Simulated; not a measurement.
A calculation on chalcopyrite ZnSiP₂ returned lattice constant a 5.377 Å, lattice parameter c 10.468 Å, equilibrium volume per atom 18.92 Å³/atom, bulk modulus 93.6 GPa, cohesive energy 3.63 eV/atom, band gap 1.56 eV.

For reference: lattice constant a 5.399 Å (measured, 293 K, not corrected to a static lattice; as tabulated in Martinez et al. (2015), arXiv:1506.05371); lattice parameter c 10.450 Å (measured, 293 K, not corrected to a static lattice; as tabulated in Martinez et al. (2015), arXiv:1506.05371); band gap 2.1 eV (measured, temperature not stated, not corrected to a static lattice, single crystal, optical, sources range from 2.07 to 2.30; as tabulated in Martinez et al. (2015), arXiv:1506.05371).

Problem. Which level of theory produced these numbers?
(A) PBE
(B) r²SCAN
(C) RPBE
(D) revPBE

Solution. B, r²SCAN

The others give: RPBE 5.468 Å, 10.613 Å, 19.83 Å³/atom, 78.1 GPa, 3.13 eV/atom, 1.49 eV; revPBE 5.454 Å, 10.593 Å, 19.70 Å³/atom, 79.7 GPa, 3.18 eV/atom, 1.45 eV; PBE 5.418 Å, 10.540 Å, 19.34 Å³/atom, 84.3 GPa, 3.49 eV/atom, 1.36 eV.

Unless a cell is named, each level is at its own relaxed cell (PBE 19.34, r²SCAN 18.92, revPBE 19.70, RPBE 19.83 Å³/atom).

Density-functional gaps are differences of (generalised) Kohn–Sham levels.

The program's density-functional and Hartree–Fock values are scalar-relativistic unless marked +SOC, with PAW data made under PBE.
